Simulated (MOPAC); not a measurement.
MOPAC input (AM1):

```
AM1 FORCE THERMO(298,298) PRECISE LET CHARGE=-1 GEO-OK AUX(PRECISION=9) THREADS=1
C2H3S

C    -0.07839432 1   -0.80587278 1   -0.98971678 1
S    -0.00899370 1    0.01263387 1    0.89546693 1
C    -0.02582679 1    0.63094812 1   -0.80968384 1
H     0.88158057 1   -1.31954744 1   -1.14232845 1
H     0.86747398 1    1.21948536 1   -1.10663188 1
H    -0.94447390 1    1.19686591 1   -1.06016633 1
```

Output:

```
 *******************************************************************************
 **                                                                           **
 **                              MOPAC v23.2.5                                **
 **                                                                           **
 *******************************************************************************
 ** MOPAC's Digital Object Identifier: https://doi.org/10.5281/zenodo.6511958 **
 **                                                                           **
 ** Please cite the open-source release paper for use of this MOPAC version:  **
 ** J. E. Moussa and J. J. P. Stewart (2026)                                  **
 ** MOPAC: An open-source semiempirical molecular orbital program             **
 ** J. Open Source Softw., 11(119), 8025, https://doi.org/10.21105/joss.08025 **
 *******************************************************************************

                              AM1 CALCULATION RESULTS

 *******************************************************************************
 *  AM1        - The AM1 Hamiltonian to be used
 *  GEO-OK     - OVERRIDE INTERATOMIC DISTANCE AND OTHER SAFETY CHECKS
 *
 *
 *
 *                 CHARGE ON SYSTEM = -1
 *
 *
 *
 *  LET        - OVERRIDE SOME SAFETY CHECKS
 *  PRECISE    - TIGHTER CRITERIA TO BE USED
 *  FORCE      - FORCE CALCULATION SPECIFIED
 *  AUX        - OUTPUT AUXILIARY INFORMATION
 *  THERMO     - THERMODYNAMIC QUANTITIES TO BE CALCULATED
 *******************************************************************************
AM1 FORCE THERMO(298,298) PRECISE LET CHARGE=-1 GEO-OK AUX(PRECISION=9) THREADS=1
 C2H3S

   ATOM   CHEMICAL          X               Y               Z
  NUMBER   SYMBOL      (ANGSTROMS)     (ANGSTROMS)     (ANGSTROMS)

     1       C         -0.07839432  *  -0.80587278  *  -0.98971678  *
     2       S         -0.00899370  *   0.01263387  *   0.89546693  *
     3       C         -0.02582679  *   0.63094812  *  -0.80968384  *
     4       H          0.88158057  *  -1.31954744  *  -1.14232845  *
     5       H          0.86747398  *   1.21948536  *  -1.10663188  *
     6       H         -0.94447390  *   1.19686591  *  -1.06016633  *

          CARTESIAN COORDINATES

    NO.       ATOM           X           Y           Z

     1         C         -0.0784     -0.8059     -0.9897
     2         S         -0.0090      0.0126      0.8955
     3         C         -0.0258      0.6309     -0.8097
     4         H          0.8816     -1.3195     -1.1423
     5         H          0.8675      1.2195     -1.1066
     6         H         -0.9445      1.1969     -1.0602

  H: (AM1): M.J.S. DEWAR ET AL, J. AM. CHEM. SOC. 107 3902-3909 (1985)
  C: (AM1): M.J.S. DEWAR ET AL, J. AM. CHEM. SOC. 107 3902-3909 (1985)
  S: (AM1): M.J.S. DEWAR, Y-C YUAN, INORGANIC CHEMISTRY, 29, 3881:3890,  (1990)

           Empirical Formula: C2 H3 S  =     6 atoms
[...]
 TRAVEL (Ang.)       0.3329         C 1 -- C 3          +5.2% ( 22.9%)      1.5%
 REDUCED MASS        0.5450         S 2 -- C 3          +3.9% ( 19.9%)     54.2%
 EFFECTIVE MASS      2.1018
 FORCE CONSTANT      0.4004

 VIBRATION          8    8A          ATOM PAIR     ENERGY CONTRIBUTION    RADIAL
 FREQUENCY          1344.82         C 1 -- C 3         +33.8% ( 71.3%)     98.0%
 TRANSITION DIPOLE   0.2571         C 3 -- H 6         +17.1% ( 50.7%)     19.2%
 TRAVEL (Ang.)       0.1860         C 3 -- H 5         +15.2% ( 47.8%)      9.5%
 REDUCED MASS        1.4497         C 1 -- S 2         +12.6% ( 43.5%)     40.9%
 EFFECTIVE MASS      6.5140         C 1 -- H 4         +12.5% ( 43.3%)     49.7%
 FORCE CONSTANT      1.5447

 VIBRATION          9    9A          ATOM PAIR     ENERGY CONTRIBUTION    RADIAL
 FREQUENCY          1438.00         C 1 -- C 3         +27.3% ( 67.9%)     97.8%
 TRANSITION DIPOLE   0.4618         C 3 -- H 5         +26.3% ( 66.5%)      5.8%
 TRAVEL (Ang.)       0.1633         C 3 -- H 6         +24.2% ( 63.8%)      7.2%
 REDUCED MASS        1.7583         S 2 -- C 3         +14.3% ( 49.1%)     21.5%
 EFFECTIVE MASS      6.1521
 FORCE CONSTANT      2.1422

 VIBRATION         10   10A          ATOM PAIR     ENERGY CONTRIBUTION    RADIAL
 FREQUENCY          3053.22         C 3 -- H 5         +59.1% ( 79.1%)     99.0%
 TRANSITION DIPOLE   0.4575         C 3 -- H 6         +22.7% ( 49.0%)     94.9%
 TRAVEL (Ang.)       0.2240         C 1 -- H 4         +16.5% ( 41.9%)     98.9%
 REDUCED MASS        0.4402         C 1 -- C 3          +0.8% (  9.4%)      0.6%
 EFFECTIVE MASS      1.4484
 FORCE CONSTANT      2.4177

 VIBRATION         11   11A          ATOM PAIR     ENERGY CONTRIBUTION    RADIAL
 FREQUENCY          3082.55         C 1 -- H 4         +80.5% ( 90.6%)     99.4%
 TRANSITION DIPOLE   0.7109         C 3 -- H 5         +14.9% ( 39.0%)     99.5%
 TRAVEL (Ang.)       0.1829         C 3 -- H 6          +2.7% ( 16.7%)     86.4%
 REDUCED MASS        0.6541         C 1 -- C 3          +1.0% ( 10.0%)     82.5%
 EFFECTIVE MASS      1.4646
 FORCE CONSTANT      3.6620

 VIBRATION         12   12A          ATOM PAIR     ENERGY CONTRIBUTION    RADIAL
 FREQUENCY          3139.51         C 3 -- H 6         +75.4% ( 85.8%)     99.1%
 TRANSITION DIPOLE   0.2773         C 3 -- H 5         +23.1% ( 47.5%)     90.3%
 TRAVEL (Ang.)       0.1897         S 2 -- C 3          +0.6% (  7.7%)     39.8%
 REDUCED MASS        0.5969         C 1 -- C 3          +0.6% (  7.4%)     56.8%
 EFFECTIVE MASS      1.2616
 FORCE CONSTANT      3.4663

      SYMMETRY NUMBER FOR POINT-GROUP C1  =  1

          SYSTEM IS A GROUND STATE

 C2H3S

          MOLECULE IS NOT LINEAR

          THERE ARE 12 GENUINE VIBRATIONS IN THIS SYSTEM
          THIS THERMODYNAMICS CALCULATION IS LIMITED TO
          MOLECULES WHICH HAVE NO INTERNAL ROTATIONS

                    CALCULATED THERMODYNAMIC PROPERTIES
                                          *
   TEMP. (K)   PARTITION FUNCTION   H.O.F.    ENTHALPY  HEAT CAPACITY ENTROPY
                                   KCAL/MOL   CAL/MOLE    CAL/K/MOL  CAL/K/MOL

 298.00  VIB.     0.1666D+01                   577.4784     5.2788     2.9521
         ROT.     0.1970D+05                   888.2803     2.9808    22.6310
         INT.     0.3282D+05                  1465.7587     8.2596    25.5831
         TRA.     0.4393D+27                  1480.4672     4.9680    38.1483
         TOT.                       56.552    2946.2259    13.2276    63.7314

   *: NOTE: HEATS OF FORMATION ARE RELATIVE TO THE
            ELEMENTS IN THEIR STANDARD STATE AT 298K
              (=  Standard Enthalpy of Formation).

            Hvib:  Zero-point energy is not included.
                   frequencies of less than zero cm-1 are not included.
            Hrot = (3/2)RT
            Htra = (3/2)RT + pV = (5/2)RT

            Heat capacity is Cp, not Cv

          For more information, see: HTTP://OpenMOPAC.net/Manual/thermochemistry.html

           FORCE CONSTANT IN CARTESIAN COORDINATES (Millidynes/A)

    ATOM   CHEMICAL       X               Y               Z
   NUMBER   SYMBOL  FORCE CONSTANT  FORCE CONSTANT  FORCE CONSTANT

      1       C        2.551277        5.801328        4.533006
      2       S        1.948372        1.439623        0.340709
      3       C        3.493578        9.631263        7.544648
      4       H        0.930563        1.238011        3.928440
      5       H        0.520703        2.443100        3.577111
      6       H        0.550923        2.150093        4.016413

 **********************
 *                    *
 * JOB ENDED NORMALLY *
 *                    *
 **********************

 == MOPAC DONE ==
```

The dipole moment of an ion depends on the origin.
